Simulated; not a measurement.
# CH₂Mg+ (quartet): correlated methods under varied settings

Aim: run CH₂Mg+ (quartet) at one geometry under a spread of methods and options, and see what each costs and gives.

The runs use an electronic-structure code, Gaussian basis; the settings change from run to run.

28 further runs of the same task are left out: 10 for a known fault of the program, 9 that didn't finish, 9 set aside as unsound or not needed.

### Step 1. The geometry

The geometry is a PBE0/def2-TZVP stationary point (not a proven minimum) of the parent state, kept for this charge and spin.

4 atoms, charge 1, spin multiplicity 4.

Atoms are counted from 1 here; the program's logs count them from 0.

Bond lengths: C1–Mg2 2.007 Å, C1–H3 1.089 Å, Mg2–H4 1.696 Å. Angles: Mg2–C1–H3 180.0°, C1–Mg2–H4 180.0°.

As a file:

```xyz
4

C     0.00000    0.00000    1.15540
Mg    0.00000    0.00000   -0.85157
H     0.00000    0.00000    2.24418
H     0.00000    0.00000   -2.54801
```

### Step 2. CCSDT(Q)/B on UHF/6-31G

in.yaml reads:

```yaml
crystal:
  periodic: [false, false, false]
  atoms:
    - {symbol: C, position_ang: [0.000000, 0.000000, 1.155397]}
    - {symbol: Mg, position_ang: [0.000000, 0.000000, -0.851568]}
    - {symbol: H, position_ang: [0.000000, 0.000000, 2.244181]}
    - {symbol: H, position_ang: [0.000000, 0.000000, -2.548010]}
basis:
  gaussian: {orbitals: 6-31G}
total_charge: 1
magnetization: {spin_polarized: true, initial_magnetization: 3}
correlation: {method: ccsdt_q_b, electrons: outside_noble_gas}
```

Run with:

```
$ dft run in.yaml --threads 1 --pin off --events-out ev --progress --plain --max-ram 2393MiB
```

Output, cut to the lines that bear on the results:

```text
Functional definition: HF
  name "HF"
  cite "Fock, Z. Phys. 61, 126 (1930) doi:10.1007/BF01340294"
  parent pbe
[...]
547 factors; integrals over basis functions are off by at most 2.1e-7 eV
[...]
mean field -6480.55612440 eV, -238.1560448930 hartree, gradient 3.4e-6 eV, S^2 3.873174; 5 other end points of the search recorded, 0 dependent functions left out
determinant -6480.55612440 eV, -238.1560448930 hartree, with singles and doubles -6482.62178740 eV, -238.2319566082 hartree
determinant -6478.66363428 eV, -238.0864971637 hartree, with singles and doubles -6481.17741093 eV, -238.1788767517 hartree
determinant -6477.48713349 eV, -238.0432615573 hartree, with singles and doubles -6479.24944148 eV, -238.1080251813 hartree
6 core orbitals not correlated: weight in the atoms' cores, before any rotation towards them, 1.000 or more for the frozen orbitals, at most 0.000 for the correlated occupied ones
reference -6480.55612440 eV, -238.1560448930 hartree; 5, 2 occupied and 15, 18 virtual orbitals, 547 factors
second order -1.54972565 eV of doubles, -0.00000000 eV of singles
cycle   1  -1.82877247 eV  change   -2.8e-1 eV  update   6.5e-2
[...]
cycle  22  -2.16979364 eV  change   -3.9e-7 eV  update   3.3e-7
perturbative correction -0.00396284 eV, -0.0001456317 hartree
Total energy: -6482.72988088 eV, -238.2359289701 hartree
```

Wall time 9.5 s (1 thread of Intel Xeon at 2.50GHz, shared host).

From the report: ⟨S²⟩ of the determinant 3.873 (pure quartet: 3.75); correlation -2.1738 eV; T1 0.041; largest double amplitude 0.10.

### Step 3. CCSD/def2-mTZVP

in.yaml: that of step 2 with these lines changed.

```diff
@@ -8,5 +8,6 @@
 basis:
-  gaussian: {orbitals: 6-31G}
+  gaussian: {orbitals: def2-mTZVP}
 total_charge: 1
-magnetization: {spin_polarized: true, initial_magnetization: 3}
-correlation: {method: ccsdt_q_b, electrons: outside_noble_gas}
+magnetization: {spin_polarized: false, initial_magnetization: 3}
+hamiltonian: {xc: {name: PBE}}
+correlation: {method: ccsd, electrons: outside_noble_gas}
```

Launched as before.

Output, cut to the lines that bear on the results:

```text
Functional definition: PBE
  name "PBE"
  cite "Perdew, Burke & Ernzerhof, Phys. Rev. Lett. 77, 3865 (1996) doi:10.1103/PhysRevLett.77.3865"
  parent pbe
[...]
393 factors; integrals over basis functions are off by at most 1.3e-3 eV
[...]
mean field -6494.79323745 eV, -238.6792491472 hartree, gradient 5.5e-6 eV, S^2 3.750000; 4 other end points of the search recorded, 0 dependent functions left out
[...]
6 core orbitals not correlated: weight in the atoms' cores, before any rotation towards them, 1.000 or more for the frozen orbitals, at most 0.000 for the correlated occupied ones
reference -6480.21355911 eV, -238.1434558509 hartree; 5, 2 occupied and 28, 31 virtual orbitals, 393 factors
second order -3.10194740 eV of doubles, -0.50760818 eV of singles
cycle   1  -3.64354791 eV  change   -7.4e-1 eV  update   7.9e-2
[...]
cycle  17  -4.16537889 eV  change    5.5e-7 eV  update   1.4e-6
WARN: these amplitudes may be one of several solutions (largest doubles amplitude 0.10, level shift 7.01 eV)
Total energy: -6484.37893800 eV, -238.2965307016 hartree
```

It took 11 s on 1 thread of Intel Xeon at 2.50GHz, shared host.

From the report: correlation -4.1654 eV; T1 0.074; largest double amplitude 0.10. The orbitals are Kohn-Sham ones, so correlation energy and T1 don't compare with those on Hartree-Fock orbitals. The report flags that the cluster equations may have other roots.

### Step 4. BCCD(T)/STO-3G

in.yaml: that of step 3 with these lines changed.

```diff
@@ -8,6 +8,7 @@
 basis:
-  gaussian: {orbitals: def2-mTZVP}
+  gaussian: {orbitals: STO-3G}
 total_charge: 1
-magnetization: {spin_polarized: false, initial_magnetization: 3}
+magnetization: {spin_polarized: true, initial_magnetization: 3}
 hamiltonian: {xc: {name: PBE}}
-correlation: {method: ccsd, electrons: outside_noble_gas}
+correlation: {method: bccd_t, electrons: all}
+accuracy: high
```

Same command.

Output, cut to the lines that bear on the results:

```text
Functional definition: PBE
  name "PBE"
  cite "Perdew, Burke & Ernzerhof, Phys. Rev. Lett. 77, 3865 (1996) doi:10.1103/PhysRevLett.77.3865"
  parent pbe
[...]
260 factors; integrals over basis functions are off by at most 3.2e-8 eV
[...]
mean field -6415.29772572 eV, -235.7578429753 hartree, gradient 5.8e-8 eV, S^2 3.771149; 1 other end points of the search recorded, 0 dependent functions left out
reference -6402.57200667 eV, -235.2901814259 hartree; 11, 8 occupied and 5, 8 virtual orbitals, 260 factors
second order -1.61745412 eV of doubles, -0.39401771 eV of singles
cycle   1  -2.11182568 eV  change   -4.8e-1 eV  update   6.9e-2
[...]
cycle  29  -2.55262610 eV  change   1.9e-10 eV  update  8.6e-10
perturbative correction -0.04250219 eV, -0.0015619267 hartree
WARN: these amplitudes may be one of several solutions (largest doubles amplitude 0.13, level shift 7.11 eV)
Total energy: -6405.16713496 eV, -235.3855506315 hartree
```

Run time: 6 s. Hardware: 1 thread of Intel Xeon at 2.50GHz, shared host.

From the report: ⟨S²⟩ of the determinant 3.771 (pure quartet: 3.75); correlation -2.5951 eV; largest double amplitude 0.13. The report flags that the cluster equations may have other roots.

### Step 5. CCSD on ROHF/def2-SVP

in.yaml: that of step 4 with these lines changed.

```diff
@@ -8,7 +8,5 @@
 basis:
-  gaussian: {orbitals: STO-3G}
+  gaussian: {orbitals: def2-SVP}
 total_charge: 1
-magnetization: {spin_polarized: true, initial_magnetization: 3}
-hamiltonian: {xc: {name: PBE}}
-correlation: {method: bccd_t, electrons: all}
-accuracy: high
+magnetization: {spin_polarized: false, initial_magnetization: 3}
+correlation: {method: ccsd, electrons: all}
```

Launched as before.

Output, cut to the lines that bear on the results:

```text
Functional definition: HF
  name "HF"
  cite "Fock, Z. Phys. 61, 126 (1930) doi:10.1007/BF01340294"
  parent pbe
[...]
394 factors; integrals over basis functions are off by at most 6.3e-4 eV
[...]
mean field -6478.34263729 eV, -238.0747007421 hartree, gradient 2.2e-6 eV, S^2 3.750000; 5 other end points of the search recorded, 0 dependent functions left out
[...]
determinant -6478.34263729 eV, -238.0747007421 hartree, with singles and doubles -6482.06225097 eV, -238.2113940235 hartree
determinant -6477.95609942 eV, -238.0604957372 hartree, with singles and doubles -6481.91153202 eV, -238.2058552044 hartree
determinant -6477.69319734 eV, -238.0508342641 hartree, with singles and doubles -6482.07027870 eV, -238.2116890370 hartree
determinant -6475.30478255 eV, -237.9630616396 hartree, with singles and doubles -6478.58233926 eV, -238.0835096269 hartree
determinant -6478.34263729 eV, -238.0747007421 hartree, with singles and doubles -6482.09438902 eV, -238.2125750753 hartree
determinant -6477.95609942 eV, -238.0604957372 hartree, with singles and doubles -6481.98444199 eV, -238.2085345963 hartree
determinant -6478.34263729 eV, -238.0747007421 hartree, with singles and doubles -6482.11244228 eV, -238.2132385202 hartree
determinant -6477.95609942 eV, -238.0604957372 hartree, with singles and doubles -6482.07972830 eV, -238.2120363036 hartree
determinant -6477.69319734 eV, -238.0508342641 hartree, with singles and doubles -6482.12187566 eV, -238.2135851903 hartree
reference -6478.34263729 eV, -238.0747007421 hartree; 11, 8 occupied and 31, 34 virtual orbitals, 394 factors
second order -3.03602714 eV of doubles, -0.12168702 eV of singles
cycle   1  -3.76980496 eV  change    2.6e-8 eV  update   1.4e-6
Total energy: -6482.11244225 eV, -238.2132385192 hartree
```

Run time: 20 s. Hardware: 1 thread of Intel Xeon at 2.50GHz, shared host.

From the report: correlation -3.7698 eV; T1 0.046; largest double amplitude 0.07.

### Step 6. All runs side by side

Where basis and cores are those of an earlier FCI/6-31G run (-6482.7279 eV), and the state is the same kind, the miss against it is given. † marks a result that the program doubts.

```csv
level,correlated,functions,energy (eV),from FCI (meV),time
CCSDT(Q)/B on UHF/6-31G,outside noble gas,26,-6482.7299,-2.0,9.5 s
CCSD/def2-mTZVP (on PBE orbitals) †,outside noble gas,39,-6484.3789,,11 s
BCCD(T)/STO-3G (on PBE orbitals) †,all,16,-6405.1671,,6 s
CCSD on ROHF/def2-SVP,all,42,-6482.1124,,20 s
```

### Step 7. Outcome

| quantity | value |
| --- | --- |
| runs | 4 |
| quickest | BCCD(T)/STO-3G (on PBE orbitals) †, 6 s |
| slowest | CCSD on ROHF/def2-SVP, 20 s |

Total energies in different bases, with other cores or another treatment of relativity can't be set against each other. CCSD on ROHF/def2-SVP took 3 times as long as BCCD(T)/STO-3G (on PBE orbitals) †; the jobs differ in more than the method.
